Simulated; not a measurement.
# SiH₃+ (singlet): PBE, r2SCAN, PBE0, B3LYP, CAM-B3LYP, wB97M-V, B2PLYP, RPA-PBE over vertical gaps between states and displaced geometries, cc-pVDZ, part 2 of 3

Gaussian basis; cc-pVDZ, all electrons in the functionals, frozen cores in the correlation of double hybrids and RPA. Earlier steps stand in the parts before.

## Step 13: PBE0, displaced geometry v2

in.yaml reads:

```yaml
crystal:
  periodic: [false, false, false]
  atoms:
    - {symbol: Si, position_ang: [0.008368, 0.003078, -0.001187]}
    - {symbol: H, position_ang: [1.315437, 0.025679, 0.010311]}
    - {symbol: H, position_ang: [-0.828179, 1.246651, -0.000678]}
    - {symbol: H, position_ang: [-0.720427, -1.358092, 0.023442]}
basis:
  gaussian: {orbitals: cc-pVDZ}
total_charge: 1
hamiltonian: {xc: {name: PBE0}}
output: {orbitals: {seedname: orbitals}}
```

On the command line:

```console
$ dft run in.yaml --threads 1 --pin off --events-out ev --progress --plain --max-ram 2393MiB
```

Log, cut to the lines that bear on the results:

```text
Functional definition: PBE0
  name "PBE0"
  cite "Adamo & Barone, J. Chem. Phys. 110, 6158 (1999) doi:10.1063/1.478522"
  cite "Perdew, Burke & Ernzerhof, Phys. Rev. Lett. 77, 3865 (1996) doi:10.1103/PhysRevLett.77.3865"
  parent pbe
[...]
312 factors; integrals over basis functions are off by at most 1.3e-3 eV
[...]
mean field -7912.53599676 eV, -290.7803345713 hartree, gradient 2.8e-5 eV, S^2 0.000000; 0 other end points of the search recorded, 0 dependent functions left out
reference -7912.53601671 eV, -290.7803353044 hartree; 8, 8 occupied and 25, 25 virtual orbitals, 312 factors
Total energy: -7912.53601671 eV, -290.7803353044 hartree
```

Run time: 0.43 s. Hardware: 1 thread of Arm Neoverse V1, shared host.

From charge 1, singlet: +40.6 kJ/mol.

## Step 14: B3LYP, charge 1, singlet

in.yaml reads:

```yaml
crystal:
  periodic: [false, false, false]
  atoms:
    - {symbol: Si, position_ang: [0.000000, 0.000000, 0.000000]}
    - {symbol: H, position_ang: [1.471943, 0.014227, -0.000096]}
    - {symbol: H, position_ang: [-0.748293, 1.267623, -0.002905]}
    - {symbol: H, position_ang: [-0.723650, -1.281850, 0.003001]}
basis:
  gaussian: {orbitals: cc-pVDZ}
total_charge: 1
hamiltonian: {xc: {name: B3LYP}}
```

Launched as before.

Log, cut to the lines that bear on the results:

```text
Functional definition: B3LYP
  name "B3LYP"
  cite "Stephens, Devlin, Chabalowski & Frisch, J. Phys. Chem. 98, 11623 (1994) doi:10.1021/j100096a001"
  cite "Becke, Phys. Rev. A 38, 3098 (1988) doi:10.1103/PhysRevA.38.3098"
  cite "Lee, Yang & Parr, Phys. Rev. B 37, 785 (1988) doi:10.1103/PhysRevB.37.785"
  cite "Vosko, Wilk & Nusair, Can. J. Phys. 58, 1200 (1980) doi:10.1139/p80-159"
[...]
311 factors; integrals over basis functions are off by at most 1.2e-3 eV
[...]
mean field -7917.10946961 eV, -290.9484065986 hartree, gradient 1.4e-5 eV, S^2 0.000000; 0 other end points of the search recorded, 0 dependent functions left out
reference -7917.10964994 eV, -290.9484132257 hartree; 8, 8 occupied and 25, 25 virtual orbitals, 311 factors
Total energy: -7917.10964994 eV, -290.9484132257 hartree
```

Run time: 0.42 s. Hardware: 1 thread of Arm Neoverse V1, shared host.

## Step 15: B3LYP, charge 1, triplet

Changes to in.yaml since step 14:

```diff
@@ -10,2 +10,3 @@
 total_charge: 1
+magnetization: {spin_polarized: true, initial_magnetization: 2}
 hamiltonian: {xc: {name: B3LYP}}
```

Launched as before.

Log, cut to the lines that bear on the results:

```text
Functional definition: B3LYP
  name "B3LYP"
  cite "Stephens, Devlin, Chabalowski & Frisch, J. Phys. Chem. 98, 11623 (1994) doi:10.1021/j100096a001"
  cite "Becke, Phys. Rev. A 38, 3098 (1988) doi:10.1103/PhysRevA.38.3098"
  cite "Lee, Yang & Parr, Phys. Rev. B 37, 785 (1988) doi:10.1103/PhysRevB.37.785"
  cite "Vosko, Wilk & Nusair, Can. J. Phys. 58, 1200 (1980) doi:10.1139/p80-159"
[...]
311 factors; integrals over basis functions are off by at most 1.2e-3 eV
[...]
mean field -7912.02789287 eV, -290.7616620978 hartree, gradient 6.7e-7 eV, S^2 2.003711; 4 other end points of the search recorded, 0 dependent functions left out
reference -7912.02808213 eV, -290.7616690531 hartree; 9, 7 occupied and 24, 26 virtual orbitals, 311 factors
Total energy: -7912.02808213 eV, -290.7616690531 hartree
```

It took 2.3 s on 1 thread of Arm Neoverse V1, shared host.

From the report: ⟨S²⟩ of the determinant 2.004 (pure triplet: 2.00).

From charge 1, singlet: +490.3 kJ/mol.

## Step 16: B3LYP, displaced geometry v1

in.yaml reads:

```yaml
crystal:
  periodic: [false, false, false]
  atoms:
    - {symbol: Si, position_ang: [0.000303, -0.000239, 0.002880]}
    - {symbol: H, position_ang: [1.471413, -0.002155, -0.008369]}
    - {symbol: H, position_ang: [-0.700859, 1.310551, -0.053792]}
    - {symbol: H, position_ang: [-0.778993, -1.301736, -0.018083]}
basis:
  gaussian: {orbitals: cc-pVDZ}
total_charge: 1
hamiltonian: {xc: {name: B3LYP}}
```

The command is unchanged.

Log, cut to the lines that bear on the results:

```text
Functional definition: B3LYP
  name "B3LYP"
  cite "Stephens, Devlin, Chabalowski & Frisch, J. Phys. Chem. 98, 11623 (1994) doi:10.1021/j100096a001"
  cite "Becke, Phys. Rev. A 38, 3098 (1988) doi:10.1103/PhysRevA.38.3098"
  cite "Lee, Yang & Parr, Phys. Rev. B 37, 785 (1988) doi:10.1103/PhysRevB.37.785"
  cite "Vosko, Wilk & Nusair, Can. J. Phys. 58, 1200 (1980) doi:10.1139/p80-159"
[...]
312 factors; integrals over basis functions are off by at most 1.2e-3 eV
[...]
mean field -7917.09515131 eV, -290.9478804109 hartree, gradient 1.8e-5 eV, S^2 0.000000; 0 other end points of the search recorded, 0 dependent functions left out
reference -7917.09533186 eV, -290.9478870458 hartree; 8, 8 occupied and 25, 25 virtual orbitals, 312 factors
Total energy: -7917.09533186 eV, -290.9478870458 hartree
```

It took 0.46 s on 1 thread of Arm Neoverse V1, shared host.

From charge 1, singlet: +1.4 kJ/mol.

## Step 17: B3LYP, displaced geometry v2

in.yaml reads:

```yaml
crystal:
  periodic: [false, false, false]
  atoms:
    - {symbol: Si, position_ang: [0.008368, 0.003078, -0.001187]}
    - {symbol: H, position_ang: [1.315437, 0.025679, 0.010311]}
    - {symbol: H, position_ang: [-0.828179, 1.246651, -0.000678]}
    - {symbol: H, position_ang: [-0.720427, -1.358092, 0.023442]}
basis:
  gaussian: {orbitals: cc-pVDZ}
total_charge: 1
hamiltonian: {xc: {name: B3LYP}}
```

Launched as before.

Log, cut to the lines that bear on the results:

```text
Functional definition: B3LYP
  name "B3LYP"
  cite "Stephens, Devlin, Chabalowski & Frisch, J. Phys. Chem. 98, 11623 (1994) doi:10.1021/j100096a001"
  cite "Becke, Phys. Rev. A 38, 3098 (1988) doi:10.1103/PhysRevA.38.3098"
  cite "Lee, Yang & Parr, Phys. Rev. B 37, 785 (1988) doi:10.1103/PhysRevB.37.785"
  cite "Vosko, Wilk & Nusair, Can. J. Phys. 58, 1200 (1980) doi:10.1139/p80-159"
[...]
312 factors; integrals over basis functions are off by at most 1.3e-3 eV
[...]
mean field -7916.69949358 eV, -290.9333402574 hartree, gradient 4.0e-5 eV, S^2 0.000000; 0 other end points of the search recorded, 0 dependent functions left out
reference -7916.69967165 eV, -290.9333468013 hartree; 8, 8 occupied and 25, 25 virtual orbitals, 312 factors
Total energy: -7916.69967165 eV, -290.9333468013 hartree
```

Run time: 0.43 s. Hardware: 1 thread of Arm Neoverse V1, shared host.

From charge 1, singlet: +39.6 kJ/mol.

## Step 18: CAM-B3LYP, charge 1, singlet

in.yaml reads:

```yaml
crystal:
  periodic: [false, false, false]
  atoms:
    - {symbol: Si, position_ang: [0.000000, 0.000000, 0.000000]}
    - {symbol: H, position_ang: [1.471943, 0.014227, -0.000096]}
    - {symbol: H, position_ang: [-0.748293, 1.267623, -0.002905]}
    - {symbol: H, position_ang: [-0.723650, -1.281850, 0.003001]}
basis:
  gaussian: {orbitals: cc-pVDZ}
total_charge: 1
hamiltonian: {xc: {name: CAM-B3LYP}}
```

The command is unchanged.

Log, cut to the lines that bear on the results:

```text
Functional definition: CAM-B3LYP
  name "CAM-B3LYP"
  cite "Yanai, Tew & Handy, Chem. Phys. Lett. 393, 51 (2004) doi:10.1016/j.cplett.2004.06.011"
  cite "Iikura, Tsuneda, Yanai & Hirao, J. Chem. Phys. 115, 3540 (2001) doi:10.1063/1.1383587"
  cite "Becke, Phys. Rev. A 38, 3098 (1988) doi:10.1103/PhysRevA.38.3098"
  cite "Lee, Yang & Parr, Phys. Rev. B 37, 785 (1988) doi:10.1103/PhysRevB.37.785"
[...]
311 factors; integrals over basis functions are off by at most 1.2e-3 eV
129 factors; integrals over basis functions are off by at most 8.0e-6 eV
[...]
mean field -7916.45884235 eV, -290.9244964879 hartree, gradient 6.3e-5 eV, S^2 0.000000; 0 other end points of the search recorded, 0 dependent functions left out
reference -7916.45893049 eV, -290.9244997268 hartree; 8, 8 occupied and 25, 25 virtual orbitals, 311 factors
Total energy: -7916.45893049 eV, -290.9244997268 hartree
```

It took 0.49 s on 1 thread of Arm Neoverse V1, shared host.

## Step 19: CAM-B3LYP, displaced geometry v2

in.yaml reads:

```yaml
crystal:
  periodic: [false, false, false]
  atoms:
    - {symbol: Si, position_ang: [0.008368, 0.003078, -0.001187]}
    - {symbol: H, position_ang: [1.315437, 0.025679, 0.010311]}
    - {symbol: H, position_ang: [-0.828179, 1.246651, -0.000678]}
    - {symbol: H, position_ang: [-0.720427, -1.358092, 0.023442]}
basis:
  gaussian: {orbitals: cc-pVDZ}
total_charge: 1
hamiltonian: {xc: {name: CAM-B3LYP}}
```

The command is unchanged.

Log, cut to the lines that bear on the results:

```text
Functional definition: CAM-B3LYP
  name "CAM-B3LYP"
  cite "Yanai, Tew & Handy, Chem. Phys. Lett. 393, 51 (2004) doi:10.1016/j.cplett.2004.06.011"
  cite "Iikura, Tsuneda, Yanai & Hirao, J. Chem. Phys. 115, 3540 (2001) doi:10.1063/1.1383587"
  cite "Becke, Phys. Rev. A 38, 3098 (1988) doi:10.1103/PhysRevA.38.3098"
  cite "Lee, Yang & Parr, Phys. Rev. B 37, 785 (1988) doi:10.1103/PhysRevB.37.785"
[...]
312 factors; integrals over basis functions are off by at most 1.3e-3 eV
129 factors; integrals over basis functions are off by at most 7.6e-6 eV
[...]
mean field -7916.04940089 eV, -290.9094497916 hartree, gradient 3.2e-5 eV, S^2 0.000000; 0 other end points of the search recorded, 0 dependent functions left out
reference -7916.04948796 eV, -290.9094529915 hartree; 8, 8 occupied and 25, 25 virtual orbitals, 312 factors
Total energy: -7916.04948796 eV, -290.9094529915 hartree
```

Run time: 0.49 s. Hardware: 1 thread of Arm Neoverse V1, shared host.

From charge 1, singlet: +39.5 kJ/mol.

## Step 20: wB97M-V, charge 1, singlet

in.yaml reads:

```yaml
crystal:
  periodic: [false, false, false]
  atoms:
    - {symbol: Si, position_ang: [0.000000, 0.000000, 0.000000]}
    - {symbol: H, position_ang: [1.471943, 0.014227, -0.000096]}
    - {symbol: H, position_ang: [-0.748293, 1.267623, -0.002905]}
    - {symbol: H, position_ang: [-0.723650, -1.281850, 0.003001]}
basis:
  gaussian: {orbitals: cc-pVDZ}
total_charge: 1
hamiltonian: {xc: {name: wB97M-V}}
output: {forces: true, orbitals: {seedname: orbitals}}
```

Same command.

Log, cut to the lines that bear on the results:

```text
Functional definition: wB97M-V
  name "wB97M-V"
  cite "Mardirossian & Head-Gordon, J. Chem. Phys. 144, 214110 (2016) doi:10.1063/1.4952647"
  cite "Becke, J. Chem. Phys. 107, 8554 (1997) doi:10.1063/1.475007"
  cite "Vydrov & Van Voorhis, J. Chem. Phys. 133, 244103 (2010) doi:10.1063/1.3521275"
  # Of w^i u^j: cxij and so on, Table III.
[...]
  gx(w, u) = 1 - cx + cx01*u + cx10*w
[...]
Total energy: -7915.56181291 eV, -290.8915312639 hartree
Atom 0 at     0.000000     0.000000     0.000000 Å, force     0.000005     0.000000    -0.000000 eV/Å
Atom 1 at     1.471943     0.014227    -0.000096 Å, force     0.041692     0.000403    -0.000003 eV/Å
Atom 2 at    -0.748293     1.267623    -0.002905 Å, force    -0.021198     0.035972    -0.000082 eV/Å
Atom 3 at    -0.723650    -1.281850     0.003001 Å, force    -0.020499    -0.036375     0.000085 eV/Å
Dipole moment:     0.000002     0.000000    -0.000000 e Å
```

Run time: 1.9 s. Hardware: 1 thread of Arm Neoverse V1, shared host.

## Step 21: wB97M-V, charge 1, triplet

Changes to in.yaml since step 20:

```diff
@@ -10,3 +10,4 @@
 total_charge: 1
+magnetization: {spin_polarized: true, initial_magnetization: 2}
 hamiltonian: {xc: {name: wB97M-V}}
-output: {forces: true, orbitals: {seedname: orbitals}}
+output: {orbitals: {seedname: orbitals}}
```

The command is unchanged.

Log, cut to the lines that bear on the results:

```text
Functional definition: wB97M-V
  name "wB97M-V"
  cite "Mardirossian & Head-Gordon, J. Chem. Phys. 144, 214110 (2016) doi:10.1063/1.4952647"
  cite "Becke, J. Chem. Phys. 107, 8554 (1997) doi:10.1063/1.475007"
  cite "Vydrov & Van Voorhis, J. Chem. Phys. 133, 244103 (2010) doi:10.1063/1.3521275"
  # Of w^i u^j: cxij and so on, Table III.
[...]
  gx(w, u) = 1 - cx + cx01*u + cx10*w
[...]
311 factors; integrals over basis functions are off by at most 1.2e-3 eV
123 factors; integrals over basis functions are off by at most 7.3e-6 eV
[...]
mean field -7910.22550442 eV, -290.6954255440 hartree, gradient 3.6e-6 eV, S^2 2.002828; 4 other end points of the search recorded, 0 dependent functions left out
reference -7910.22553575 eV, -290.6954266953 hartree; 9, 7 occupied and 24, 26 virtual orbitals, 311 factors
Total energy: -7910.22553575 eV, -290.6954266953 hartree
```

Wall time 11 s (1 thread of Arm Neoverse V1, shared host).

From the report: ⟨S²⟩ of the determinant 2.003 (pure triplet: 2.00).

From charge 1, singlet: +514.9 kJ/mol.

## Step 22: wB97M-V, displaced geometry v1

in.yaml reads:

```yaml
crystal:
  periodic: [false, false, false]
  atoms:
    - {symbol: Si, position_ang: [0.000303, -0.000239, 0.002880]}
    - {symbol: H, position_ang: [1.471413, -0.002155, -0.008369]}
    - {symbol: H, position_ang: [-0.700859, 1.310551, -0.053792]}
    - {symbol: H, position_ang: [-0.778993, -1.301736, -0.018083]}
basis:
  gaussian: {orbitals: cc-pVDZ}
total_charge: 1
hamiltonian: {xc: {name: wB97M-V}}
output: {orbitals: {seedname: orbitals}}
```

The command is unchanged.

Log, cut to the lines that bear on the results:

```text
Functional definition: wB97M-V
  name "wB97M-V"
  cite "Mardirossian & Head-Gordon, J. Chem. Phys. 144, 214110 (2016) doi:10.1063/1.4952647"
  cite "Becke, J. Chem. Phys. 107, 8554 (1997) doi:10.1063/1.475007"
  cite "Vydrov & Van Voorhis, J. Chem. Phys. 133, 244103 (2010) doi:10.1063/1.3521275"
  # Of w^i u^j: cxij and so on, Table III.
[...]
  gx(w, u) = 1 - cx + cx01*u + cx10*w
[...]
312 factors; integrals over basis functions are off by at most 1.2e-3 eV
123 factors; integrals over basis functions are off by at most 7.3e-6 eV
[...]
mean field -7915.53825258 eV, -290.8906654378 hartree, gradient 7.4e-5 eV, S^2 0.000000; 0 other end points of the search recorded, 0 dependent functions left out
reference -7915.53828533 eV, -290.8906666414 hartree; 8, 8 occupied and 25, 25 virtual orbitals, 312 factors
Total energy: -7915.53828533 eV, -290.8906666414 hartree
```

Run time: 1.6 s. Hardware: 1 thread of Arm Neoverse V1, shared host.

From charge 1, singlet: +2.3 kJ/mol.

## Step 23: wB97M-V, displaced geometry v2

in.yaml reads:

```yaml
crystal:
  periodic: [false, false, false]
  atoms:
    - {symbol: Si, position_ang: [0.008368, 0.003078, -0.001187]}
    - {symbol: H, position_ang: [1.315437, 0.025679, 0.010311]}
    - {symbol: H, position_ang: [-0.828179, 1.246651, -0.000678]}
    - {symbol: H, position_ang: [-0.720427, -1.358092, 0.023442]}
basis:
  gaussian: {orbitals: cc-pVDZ}
total_charge: 1
hamiltonian: {xc: {name: wB97M-V}}
output: {orbitals: {seedname: orbitals}}
```

The command is unchanged.

Log, cut to the lines that bear on the results:

```text
Functional definition: wB97M-V
  name "wB97M-V"
  cite "Mardirossian & Head-Gordon, J. Chem. Phys. 144, 214110 (2016) doi:10.1063/1.4952647"
  cite "Becke, J. Chem. Phys. 107, 8554 (1997) doi:10.1063/1.475007"
  cite "Vydrov & Van Voorhis, J. Chem. Phys. 133, 244103 (2010) doi:10.1063/1.3521275"
  # Of w^i u^j: cxij and so on, Table III.
[...]
  gx(w, u) = 1 - cx + cx01*u + cx10*w
[...]
312 factors; integrals over basis functions are off by at most 1.3e-3 eV
123 factors; integrals over basis functions are off by at most 7.2e-6 eV
[...]
mean field -7915.15947869 eV, -290.8767457539 hartree, gradient 6.4e-5 eV, S^2 0.000000; 0 other end points of the search recorded, 0 dependent functions left out
reference -7915.15951149 eV, -290.8767469594 hartree; 8, 8 occupied and 25, 25 virtual orbitals, 312 factors
Total energy: -7915.15951149 eV, -290.8767469594 hartree
```

Wall time 1.6 s (1 thread of Arm Neoverse V1, shared host).

From charge 1, singlet: +38.8 kJ/mol.

(Part 2 of 3 ends here.)
